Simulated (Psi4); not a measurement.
**CH2N2 (cyanamide): HF/3-21G**

What is the energy change on altering one bond length of CH2N2 (cyanamide) at HF/3-21G? Input form: a Python script.

The results are computed with Psi4 1.11.

**What was measured.**

From NIST CCCBDB, for the gas: dipole moment 4.32 D.

The runs below are set against these values where they give the same quantity.

### 1 Starting point

CH2N2: 5 atoms, total charge 0, spin state singlet. SMILES: `N#CN`. Geometry: relaxed at PBE0-D4/def2-TZVP.

Bond lengths: N1–C2 1.154 Å, C2–N3 1.335 Å, N3–H4 1.009 Å, N3–H5 1.009 Å. Angles: N1–C2–N3 177.4°, C2–N3–H4 115.2°, C2–N3–H5 115.2°, H4–N3–H5 113.6°.

### 2 A single-point energy at HF/3-21G

File ch2n2.xyz:

```xyz
5
CH2N2
N      0.447810    -1.270520     1.345510
C      0.216740    -0.523780     0.496350
N     -0.007960     0.313840    -0.518670
H     -0.900000     0.205110    -0.976640
H      0.243420     1.275350    -0.346570
```

File run.py:

```python
import psi4

psi4.set_memory(2200000000)
psi4.set_num_threads(1)
psi4.set_output_file('ch2n2.out', False)

with open('ch2n2.xyz') as f:
    atoms = ''.join(f.readlines()[2:])
mol = psi4.geometry('0 1\n' + atoms + 'symmetry c1\nno_reorient\nno_com')

psi4.set_options({
    'puream': True,
    'e_convergence': 1e-09,
    'd_convergence': 1e-08,
    'scf_type': 'pk',
})

result, w = psi4.energy('scf/3-21G', return_wfn=True)
psi4.oeprop(w, 'LOWDIN_CHARGES', 'DIPOLE', 'QUADRUPOLE', title='SCF')
print('E =', round(result, 9))
```

The run is started by

```sh
$ python run.py
```

ch2n2.out, shortened:

```text
[...]
  Running in c1 symmetry.
[...]
  Nuclear repulsion =   59.596520300164052
[...]
  Multiplicity = 1
[...]
  Nalpha       = 11
  Nbeta        = 11
[...]
    Number of basis functions: 31
[...]
   @RHF iter   1:  -146.96463619249954   -6.51572e-01   1.48638e-02 ADIIS/DIIS
[...]
   @RHF iter  12:  -147.08089174360904   -1.64846e-12   5.68381e-09 DIIS
[...]
    Orbital Energies [Eh]
    ---------------------
    Doubly Occupied:
       1A    -15.545447     2A    -15.492438     3A    -11.253068
       4A     -1.281318     5A     -1.209025     6A     -0.786103
       7A     -0.736634     8A     -0.573054     9A     -0.540763
      10A     -0.462991    11A     -0.401882
[...]
  @RHF Final Energy:  -147.08089174360904
   => Energetics <=
    Nuclear Repulsion Energy =             59.5965203001640518
    One-Electron Energy =                -316.7893798693177700
    Two-Electron Energy =                 110.1119678255446672
    Total Energy =                       -147.0808917436090439
[...]
 Multipole Moments:
 ------------------------------------------------------------------------------------
     Multipole            Electronic (a.u.)      Nuclear  (a.u.)        Total (a.u.)
 ------------------------------------------------------------------------------------
 L = 1.  Multiply by 2.5417464519 to convert [e a0] to [Debye]
 Dipole X            :         -7.7697391            7.0350913           -0.7346478
 Dipole Y            :         17.1272054          -15.7961829            1.3310226
 Dipole Z            :        -14.9925185           14.0647969           -0.9277216
 Magnitude           :                                                    1.7810098
 L = 2.  Multiply by 1.3450342976 to convert [e a0^2] to [Debye ang]
 Quadrupole XX       :        -21.4993672            9.1251090          -12.3742582
 Quadrupole XY       :         17.4339423          -16.2677925            1.1661499
[...]
```

Standard output:

```text
E = -147.080891744
```

It took 2 s on 1 thread of Intel Xeon Platinum 8259CL at 2.50GHz (Skylake/Cascade Lake), shared host; peak memory 0.18 GiB.

### 3 The distorted shape: energy and gradient at HF/3-21G

File job.py:

```python
import psi4

psi4.set_memory('2200 MB')
psi4.set_num_threads(1)
psi4.core.set_output_file('ch2n2.out', False)

molecule = psi4.geometry("""
0 1
N      0.97363603    -2.87583624     3.11812558
C      0.53697702    -1.46470215     1.51344575
N     -0.01504222     0.59307165    -0.98014425
H     -1.70075351     0.38760173    -1.84558212
H      0.45999713     2.41006221    -0.65492238
units bohr
symmetry c1
""")

psi4.set_options({
    'basis': '3-21G',
    'puream': True,
    'e_convergence': 1e-09,
    'd_convergence': 1e-08,
    'scf_type': 'pk',
})

e_tot, wfn = psi4.gradient('scf', return_wfn=True)
psi4.oeprop(wfn, 'MULLIKEN_CHARGES', 'MAYER_INDICES', 'QUADRUPOLE')
print('gradient / Eh bohr^-1')
print(e_tot.np.round(6))
print(f'energy = {wfn.energy():.10f} Eh')
```

The run is started by

```sh
$ python job.py
```

ch2n2.out, shortened:

```text
[...]
  Running in c1 symmetry.
[...]
  Nuclear repulsion =   53.547370583128810
[...]
  Multiplicity = 1
[...]
  Nalpha       = 11
  Nbeta        = 11
[...]
    Number of basis functions: 31
[...]
   @RHF iter   1:  -146.89625335259848   -1.16429e+00   1.47465e-02 DIIS/ADIIS
[...]
   @RHF iter  14:  -147.00847918389127   -2.84217e-13   2.95401e-09 DIIS
[...]
    Orbital Energies [Eh]
    ---------------------
    Doubly Occupied:
       1A    -15.565167     2A    -15.516217     3A    -11.274524
       4A     -1.254689     5A     -1.165531     6A     -0.705138
       7A     -0.674571     8A     -0.549094     9A     -0.515793
      10A     -0.483101    11A     -0.435425
[...]
  @RHF Final Energy:  -147.00847918389127
   => Energetics <=
    Nuclear Repulsion Energy =             53.5473705831288100
    One-Electron Energy =                -304.8331961875817342
    Two-Electron Energy =                 104.2773464205616705
    Total Energy =                       -147.0084791838912679
[...]
  -Total Gradient:
     Atom            X                  Y                   Z
    ------   -----------------  -----------------  -----------------
       1        0.007035651770    -0.023554590773     0.027246873821
       2        0.023539688933    -0.068081950257     0.072920657545
       3       -0.028004835784     0.068422765650    -0.065420093347
       4        0.000707405843     0.013469242441    -0.016276050338
       5       -0.003277910762     0.009744532939    -0.018471387680
[...]
 Multipole Moments:
 ------------------------------------------------------------------------------------
     Multipole            Electronic (a.u.)      Nuclear  (a.u.)        Total (a.u.)
 ------------------------------------------------------------------------------------
 L = 1.  Multiply by 2.5417464519 to convert [e a0] to [Debye]
 Dipole X            :          0.3185856           -1.0551891           -0.7366035
 Dipole Y            :         -1.1753161            2.4911420            1.3158259
 Dipole Z            :          1.4182444           -2.3165986           -0.8983543
 Magnitude           :                                                    1.7552843
 L = 2.  Multiply by 1.3450342976 to convert [e a0^2] to [Debye ang]
 Quadrupole XX       :        -20.1462104            8.0886423          -12.0575681
 Quadrupole XY       :         15.1527369          -15.3723453           -0.2196084
[...]
```

On the terminal:

```text
gradient / Eh bohr^-1
[[ 0.007036 -0.023555  0.027247]
 [ 0.02354  -0.068082  0.072921]
 [-0.028005  0.068423 -0.06542 ]
 [ 0.000707  0.013469 -0.016276]
 [-0.003278  0.009745 -0.018471]]
energy = -147.0084791839 Eh
```

Wall time 2.3 s (1 thread of Intel Xeon Platinum 8259CL at 2.50GHz (Skylake/Cascade Lake), shared host); peak memory 0.18 GiB.

### 4 Summary of results

Level: HF/3-21G.

| quantity | value |
| --- | --- |
| first shape: total energy | -147.08089 Eh |
| first shape: dipole moment | 4.53 D |
| first shape: HOMO energy | -10.94 eV |
| first shape: LUMO energy | 6.00 eV |
| first shape: HOMO–LUMO gap | 16.93 eV |
| distorted shape: total energy | -147.00848 Eh |
| distorted shape: dipole moment | 4.46 D |
| distorted shape: HOMO energy | -11.85 eV |
| distorted shape: LUMO energy | 3.74 eV |
| distorted shape: HOMO–LUMO gap | 15.58 eV |
| distorted shape: largest force on an atom | 5.271 eV/Å |
| energy change with the C2–N3 bond stretched from 1.335 to 1.736 Å | 1.970 eV |

With the C2–N3 bond stretched from 1.335 to 1.736 Å the energy rises by 1.97 eV (45 kcal/mol). The first shape isn't relaxed at this level, so the change isn't measured from a minimum. The measured dipole moment is 4.32 D (NIST CCCBDB); the computed value is 0.21 D (5 %) too high. Mulliken charges (distorted shape) run from -0.66 on N3 to +0.41 on C2.
